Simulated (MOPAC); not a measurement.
Input file for MOPAC: PM7 on CN, 2S+1 = 2, a spin state set in the input, which need not be the lowest, a point of a bond scan (R = 1.135 Å).

```
PM7 1SCF PRECISE CHARGE=0 UHF MS=0.5 THREADS=1
CN

C      0.00000000 1     0.00000000 1     0.00000000 1
N      0.00000000 1     0.00000000 1     1.13454200 1
```

Program output:

```
*******************************************************************************
 **                                                                           **
 **                              MOPAC v23.2.5                                **
 **                                                                           **
 *******************************************************************************
 ** MOPAC's Digital Object Identifier: https://doi.org/10.5281/zenodo.6511958 **
 **                                                                           **
 ** Please cite the open-source release paper for use of this MOPAC version:  **
 ** J. E. Moussa and J. J. P. Stewart (2026)                                  **
 ** MOPAC: An open-source semiempirical molecular orbital program             **
 ** J. Open Source Softw., 11(119), 8025, https://doi.org/10.21105/joss.08025 **
 *******************************************************************************

                              PM7 CALCULATION RESULTS

 *******************************************************************************
 *  PM7        - The PM7 Hamiltonian to be used
 *  UHF        - UNRESTRICTED HARTREE-FOCK CALCULATION
 *
 *
 *
 *                 CHARGE ON SYSTEM = 0
 *
 *
 *
 *  MS=        - IN MECI, MAGNETIC COMPONENT OF SPIN =  0.5
 *  PRECISE    - TIGHTER CRITERIA TO BE USED
 *  1SCF       - DO 1 SCF AND THEN STOP
 *  THREADS=1  - MULTI-THREADING NOT USED
 *  T=         - A TIME OF 172800.0 SECONDS REQUESTED
 *  DUMP=N     - RESTART FILE WRITTEN EVERY 7200.0 SECONDS REQUESTED
 *******************************************************************************
PM7 1SCF PRECISE CHARGE=0 UHF MS=0.5 THREADS=1
 CN

   ATOM   CHEMICAL          X               Y               Z
  NUMBER   SYMBOL      (ANGSTROMS)     (ANGSTROMS)     (ANGSTROMS)

     1       C          0.00000000  *   0.00000000  *   0.00000000  *
     2       N          0.00000000  *   0.00000000  *   1.13454200  *



          CARTESIAN COORDINATES

    NO.       ATOM           X           Y           Z

     1         C          0.0000      0.0000      0.0000
     2         N          0.0000      0.0000      1.1345

 General Reference for PM7:
 "Optimization of Parameters for Semiempirical Methods VI: More Modifications to the
 NDDO Approximations and Re-optimization of Parameters", J. J. P. Stewart, J. Mol. Mod., 1:32, 19 (2013)
 https://link.springer.com/article/10.1007/s00894-012-1667-x

           Empirical Formula: C N  =     2 atoms



      MOLECULAR POINT GROUP   :   C*v


          UHF CALCULATION, NO. OF ALPHA ELECTRONS =    5
                           NO. OF BETA  ELECTRONS =    4

 -------------------------------------------------------------------------------
 PM7 1SCF PRECISE CHARGE=0 UHF MS=0.5 THREADS=1
 CN



     1SCF WAS SPECIFIED, SO BFGS WAS NOT USED
     SCF FIELD WAS ACHIEVED


                              PM7 CALCULATION
                                                       MOPAC v23.2.5 Linux




          FINAL HEAT OF FORMATION =        102.75761 KCAL/MOL =     429.93784 KJ/MOL


          COSMO AREA              =         59.94 SQUARE ANGSTROMS
          COSMO VOLUME            =         42.49 CUBIC ANGSTROMS

          IONIZATION POTENTIAL    =         12.726863 EV
          ALPHA SOMO LUMO (EV)    =        -12.727  1.086
          BETA  SOMO LUMO (EV)    =        -13.935 -2.823
          NO. OF ALPHA ELECTRONS  =          5
          NO. OF BETA  ELECTRONS  =          4
          MOLECULAR WEIGHT        =         26.0177         POINT GROUP:  C*v

          MOLECULAR DIMENSIONS (Angstroms)

            Atom       Atom       Distance
            N     2    C     1     1.13454
            N     2    C     1     0.00000
            C     1    N     2     0.00000


          SCF CALCULATIONS        =          1





   ATOM   CHEMICAL          X               Y               Z
  NUMBER   SYMBOL      (ANGSTROMS)     (ANGSTROMS)     (ANGSTROMS)

     1       C          0.00000000  *   0.00000000  *   0.00000000  *
     2       N          0.00000000  *   0.00000000  *   1.13454200  *

                             CARTESIAN COORDINATES

   1    C        0.000000000     0.000000000     0.000000000
   2    N        0.000000000     0.000000000     1.134542000


           Empirical Formula: C N  =     2 atoms



      MOLECULAR POINT GROUP   :   C*v


          ALPHA EIGENVALUES
 -36.22589 -18.36158 -14.31335 -14.31335 -12.72686   1.08637   1.08637   5.20820


           BETA EIGENVALUES
 -35.84635 -15.96369 -13.93510 -13.93510  -2.82252   1.44158   1.44158   5.32988


              NET ATOMIC CHARGES AND DIPOLE CONTRIBUTIONS

  ATOM NO.   TYPE          CHARGE      No. of ELECS.   s-Pop       p-Pop
    1          C           0.285588        3.7144     1.41053     2.30388
    2          N          -0.285588        5.2856     1.78759     3.49800
 DIPOLE           X         Y         Z       TOTAL
 POINT-CHG.     0.000     0.000    -1.556     1.556
 HYBRID         0.000     0.000    -0.012     0.012
 SUM            0.000     0.000    -1.569     1.569


          ATOMIC ORBITAL ELECTRON POPULATIONS

     Atom    s        px        py        pz
    1  C   1.41053   0.79504   0.79504   0.71380
    2  N   1.78759   1.20496   1.20496   1.08808


                    (SZ)    =    0.500000
                    (S**2)  =    0.753147


          ATOMIC ORBITAL SPIN POPULATIONS

    Atom   Total    s     px     py     pz
         Atomic
    1  C  0.7082  0.198  0.012  0.012  0.486
    2  N  0.2918  0.020 -0.012 -0.012  0.296

 **********************
 *                    *
 * JOB ENDED NORMALLY *
 *                    *
 **********************




 == MOPAC DONE ==
```

The run finished.

Cost: about 0.020 core-seconds (a rough figure).
